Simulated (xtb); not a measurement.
xtb input (GFN1-xTB):

```bash
xtb mol.xyz --gfn 1 --sp --chrg 0 --uhf 2
```
mol.xyz:
```
6

C     -1.09700735     0.02218577    -0.07657521
C      0.33441975     0.08650174    -0.42881282
N      1.27777891    -0.09409640     0.42009836
H     -1.59949817    -0.77086170    -0.63461098
H     -1.18011220    -0.19946646     1.00036048
H     -1.58931638     0.97687793    -0.27410985
```

Output:

```
-----------------------------------------------------------
     |                   =====================                   |
     |                           x T B                           |
     |                   =====================                   |
     |                         S. Grimme                         |
     |          Mulliken Center for Theoretical Chemistry        |
     |                    University of Bonn                     |
      -----------------------------------------------------------

   xtb is free software: you can redistribute it and/or modify it under
   the terms of the GNU Lesser General Public License as published by
   the Free Software Foundation, either version 3 of the License, or
   (at your option) any later version.

   xtb is distributed in the hope that it will be useful,
   but WITHOUT ANY WARRANTY; without even the implied warranty of
   MERCHANTABILITY or FITNESS FOR A PARTICULAR PURPOSE.  See the
   GNU Lesser General Public License for more details.

   Cite this work as:
   * C. Bannwarth, E. Caldeweyher, S. Ehlert, A. Hansen, P. Pracht,
     J. Seibert, S. Spicher, S. Grimme, WIREs Comput. Mol. Sci., 2020, 11,
     e01493. DOI: 10.1002/wcms.1493

   for GFN2-xTB:
   * C. Bannwarth, S. Ehlert and S. Grimme., J. Chem. Theory Comput., 2019,
     15, 1652-1671. DOI: 10.1021/acs.jctc.8b01176
   for GFN1-xTB:
   * S. Grimme, C. Bannwarth, P. Shushkov, J. Chem. Theory Comput., 2017,
     13, 1989-2009. DOI: 10.1021/acs.jctc.7b00118
   for GFN0-xTB:
   * P. Pracht, E. Caldeweyher, S. Ehlert, S. Grimme, ChemRxiv, 2019, preprint.
     DOI: 10.26434/chemrxiv.8326202.v1
   for GFN-FF:
   * S. Spicher and S. Grimme, Angew. Chem. Int. Ed., 2020, 59, 15665-15673.
     DOI: 10.1002/anie.202004239

   for ALPB and GBSA implicit solvation:
   * S. Ehlert, M. Stahn, S. Spicher, S. Grimme, J. Chem. Theory Comput.,
     2021, 17, 4250-4261. DOI: 10.1021/acs.jctc.1c00471

   for ddCOSMO and CPCM-X implicit solvation:
   * M. Stahn, S. Ehlert, S. Grimme, J. Phys. Chem. A,
     2023, XX, XXXX-XXXX. DOI: 10.1021/acs.jpca.3c04382

   for DFT-D4:
   * E. Caldeweyher, C. Bannwarth and S. Grimme, J. Chem. Phys., 2017,
     147, 034112. DOI: 10.1063/1.4993215
   * E. Caldeweyher, S. Ehlert, A. Hansen, H. Neugebauer, S. Spicher,
     C. Bannwarth and S. Grimme, J. Chem. Phys., 2019, 150, 154122.
     DOI: 10.1063/1.5090222
   * E. Caldeweyher, J.-M. Mewes, S. Ehlert and S. Grimme, Phys. Chem. Chem. Phys.
     2020, 22, 8499-8512. DOI: 10.1039/D0CP00502A

   for sTDA-xTB:
   * S. Grimme and C. Bannwarth, J. Chem. Phys., 2016, 145, 054103.
     DOI: 10.1063/1.4959605

   in the mass-spec context:
   * V. Asgeirsson, C. Bauer and S. Grimme, Chem. Sci., 2017, 8, 4879.
[...]
        11                         -0.1476463              -4.0177
        12                         -0.0875099              -2.3813
        13                         -0.0842041              -2.2913
        14                          0.1638358               4.4582
       ...                                ...                  ...
        18                          0.5301259              14.4255
      -------------------------------------------------------------
                  HL-Gap            0.0574896 Eh            1.5644 eV
             Fermi-level           -0.3784962 Eh          -10.2994 eV

 transition dipole moment (au) for excitation:           8           9
     X       Y       Z
   0.6553  -0.1395   0.6576  total (au/Debye):    0.939   2.386
 dE (eV)             :    3.331
 oscillator strength :  0.10170E+00

 SCC (total)                   0 d,  0 h,  0 min,  0.007 sec
 SCC setup                      ...        0 min,  0.000 sec (  1.962%)
 Dispersion                     ...        0 min,  0.000 sec (  1.119%)
 classical contributions        ...        0 min,  0.000 sec (  0.621%)
 integral evaluation            ...        0 min,  0.001 sec ( 18.197%)
 iterations                     ...        0 min,  0.002 sec ( 27.441%)
 molecular gradient             ...        0 min,  0.002 sec ( 29.608%)
 printout                       ...        0 min,  0.001 sec ( 20.714%)

         :::::::::::::::::::::::::::::::::::::::::::::::::::::
         ::                     SUMMARY                     ::
         :::::::::::::::::::::::::::::::::::::::::::::::::::::
         :: total energy              -8.811332264542 Eh    ::
         :: gradient norm              0.059462579890 Eh/a0 ::
         :: HOMO-LUMO gap              1.564372523068 eV    ::
         ::.................................................::
         :: SCC energy                -8.912564231120 Eh    ::
         :: -> electrostatic           0.012016590724 Eh    ::
         :: repulsion energy           0.102372609176 Eh    ::
         :: dispersion energy         -0.001140642598 Eh    ::
         :: halogen bond corr.         0.000000000000 Eh    ::
         :: add. restraining           0.000000000000 Eh    ::
         :: total charge               0.000000000000 e     ::
         :::::::::::::::::::::::::::::::::::::::::::::::::::::

           -------------------------------------------------
          |                Property Printout                |
           -------------------------------------------------

    * Orbital Energies and Occupations

         #    Occupation            Energy/Eh            Energy/eV
      -------------------------------------------------------------
         1        2.0000           -0.7346085             -19.9897
         2        2.0000           -0.6641509             -18.0725
         3        2.0000           -0.5740877             -15.6217
         4        2.0000           -0.5574051             -15.1678
         5        2.0000           -0.5522239             -15.0268
         6        2.0000           -0.5031545             -13.6915
         7        1.9999           -0.4671411             -12.7116
         8        1.0001           -0.4497121             -12.2373
         9        1.0000           -0.3273106              -8.9066 (HOMO)
        10                         -0.2698210              -7.3422 (LUMO)
        11                         -0.1476463              -4.0177
        12                         -0.0875099              -2.3813
        13                         -0.0842041              -2.2913
        14                          0.1638358               4.4582
Note: The following floating-point exceptions are signalling: IEEE_DENORMAL
normal termination of xtb
        15                          0.2254107               6.1337
        16                          0.2534473               6.8967
        17                          0.4013042              10.9200
        18                          0.5301259              14.4255
      -------------------------------------------------------------
                  HL-Gap            0.0574896 Eh            1.5644 eV
             Fermi-level           -0.3784962 Eh          -10.2994 eV

  Mulliken/CM5 charges         n(s)   n(p)   n(d)
     1C    -0.06587 -0.20216   1.022  3.044  0.000
     2C     0.13782  0.21292   1.227  2.635  0.000
     3N    -0.25807 -0.35571   1.725  3.533  0.000
     4H     0.05479  0.10695   0.945  0.000  0.000
     5H     0.07654  0.13105   0.923  0.000  0.000
     6H     0.05479  0.10695   0.945  0.000  0.000

Wiberg/Mayer (AO) data.
largest (>0.10) Wiberg bond orders for each atom

 ---------------------------------------------------------------------------
     #   Z sym  total        # sym  WBO       # sym  WBO       # sym  WBO
 ---------------------------------------------------------------------------
     1   6 C    3.988 --     2 C    1.059     6 H    0.950     4 H    0.950
                             5 H    0.913     3 N    0.117
     2   6 C    3.253 --     3 N    2.088     1 C    1.059
     3   7 N    2.306 --     2 C    2.088     1 C    0.117
     4   1 H    1.019 --     1 C    0.950
     5   1 H    1.005 --     1 C    0.913
     6   1 H    1.019 --     1 C    0.950
 ---------------------------------------------------------------------------

Topologies differ in total number of bonds
Writing topology from bond orders to xtbtopo.mol

 dipole moment from electron density (au)
     X       Y       Z
  -1.2195   0.0674  -0.2921  total (Debye):    3.192

           -------------------------------------------------
          | TOTAL ENERGY               -8.811332264542 Eh   |
          | GRADIENT NORM               0.059462579890 Eh/α |
          | HOMO-LUMO GAP               1.564372523068 eV   |
           -------------------------------------------------

------------------------------------------------------------------------
------------------------------------------------------------------------
 total:
 SCF:
```
